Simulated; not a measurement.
# SO2 (sulfur dioxide) at CAM-B3LYP/STO-3G

What is the vertical ionisation energy of SO2 (sulfur dioxide) at CAM-B3LYP/STO-3G? 

The calculation is run with an electronic-structure code.

57 further runs of the same task are left out: 19 that didn't finish, 38 set aside as unsound or not needed.

**The experiment to reproduce.**

From NIST CCCBDB, for the gas: vertical ionisation energy 12.5 eV.

The results are compared with them further down.

## 1. The molecule

SO2 has 3 atoms, charge 0, and is taken as a singlet. SMILES: `O=S=O`. The coordinates come from a PBE0-D4/def2-TZVP relaxation.

Bond lengths: O1–S2 1.431 Å, S2–O3 1.431 Å. Angles: O1–S2–O3 118.9°.

## 2. The energy at CAM-B3LYP/STO-3G

Input file input.yaml:

```yaml
crystal:
  periodic: [false, false, false]
  atoms:
    - symbol: O
      position_ang: [-0.974420, 0.645900, -0.459510]
    - symbol: S
      position_ang: [0.269520, 0.357380, 0.186790]
    - symbol: O
      position_ang: [0.704900, -1.003280, 0.272720]
basis:
  gaussian: {orbitals: STO-3G}
hamiltonian: {xc: {name: CAM-B3LYP}}
accuracy: high
```

Command:

```
$ dft run input.yaml --threads 1 --pin off --max-ram 3480MiB --events-out events.jsonl --progress --plain --runs-dir runs
```

The program printed:

```text
Warning: RAYON_NUM_THREADS=1 ignored (pool sized by the plan → 1); use --threads N
Functional definition: CAM-B3LYP
  name "CAM-B3LYP"
  parameter alpha = 0.19
  parameter beta = 0.46
  parameter omega = 0.33/bohr
  parameter ac = 0.81
  exchange = (1 - alpha - beta)*b88_x + beta*b88_x_sr(omega) + alpha*exact_x + beta*exact_x_lr(omega)
  correlation = (1 - ac)*vwn5_c + ac*lyp_c
337 factors; integrals over basis functions are off by at most 2.4e-8 eV
129 factors; integrals over basis functions are off by at most 1.3e-9 eV
mean field evaluation 1: about -14738.3257 eV, gradient 4.0e1 eV
mean field evaluation 2: about -14740.7487 eV, gradient 3.2e1 eV
mean field evaluation 4: about -14744.2083 eV, gradient 1.4e-1 eV
mean field evaluation 8: about -14744.2235 eV, gradient 4.7e-3 eV
mean field evaluation 16: about -14744.2235 eV, gradient 4.3e-8 eV
mean field -14744.22351934 eV, -541.8402203419 hartree, gradient 1.1e-8 eV, S^2 0.000000; 0 other end points of the search recorded, 0 dependent functions left out
reference -14744.22352789 eV, -541.8402206561 hartree; 16, 16 occupied and 3, 3 virtual orbitals, 337 factors
Total energy: -14744.22352789 eV, -541.8402206561 hartree
```

Wall time 1 s (1 thread of Arm Neoverse V1, shared host).

## 3. The doublet cation

Input file job.yaml:

```yaml
crystal:
  periodic: [false, false, false]
  atoms:
    - {symbol: O, position_ang: [-0.974420, 0.645900, -0.459510]}
    - {symbol: S, position_ang: [0.269520, 0.357380, 0.186790]}
    - {symbol: O, position_ang: [0.704900, -1.003280, 0.272720]}
basis:
  gaussian:
    orbitals: STO-3G
total_charge: 1
magnetization:
  spin_polarized: true
  initial_magnetization: 1
hamiltonian:
  xc: {name: CAM-B3LYP}
accuracy: high
```

Command:

```
$ dft run job.yaml --threads 1 --pin off --max-ram 3480MiB --events-out events.jsonl --progress --plain --runs-dir runs
```

The program printed, shortened:

```text
Warning: RAYON_NUM_THREADS=1 ignored (pool sized by the plan → 1); use --threads N
[... 2 set-up lines as earlier in the session ...]
[...]
337 factors; integrals over basis functions are off by at most 2.4e-8 eV
129 factors; integrals over basis functions are off by at most 1.3e-9 eV
[...]
mean field -14736.37881068 eV, -541.5519326161 hartree, gradient 2.1e-8 eV, S^2 0.848569; 7 other end points of the search recorded, 0 dependent functions left out
reference -14736.37881898 eV, -541.5519329213 hartree; 16, 15 occupied and 3, 4 virtual orbitals, 337 factors
Total energy: -14736.37881898 eV, -541.5519329213 hartree
```

Wall time 4.8 s (1 thread of Arm Neoverse V1, shared host); peak memory 0.12 GiB.

## 4. Summary of results

At CAM-B3LYP/STO-3G:

| quantity | value |
| --- | --- |
| singlet SO2: total energy | -541.84022 Eh |
| doublet cation: total energy | -541.55193 Eh |
| doublet cation: ⟨S²⟩ | 0.849 |
| vertical ionisation energy (to the doublet cation) | 7.845 eV |

Removing an electron at fixed nuclei costs 7.84 eV (181 kcal/mol). The measured vertical value is 12.50 eV (NIST CCCBDB): this level is 4.66 eV (37 %) too low. In a minimal basis such a difference can be off by several eV, whatever the method.
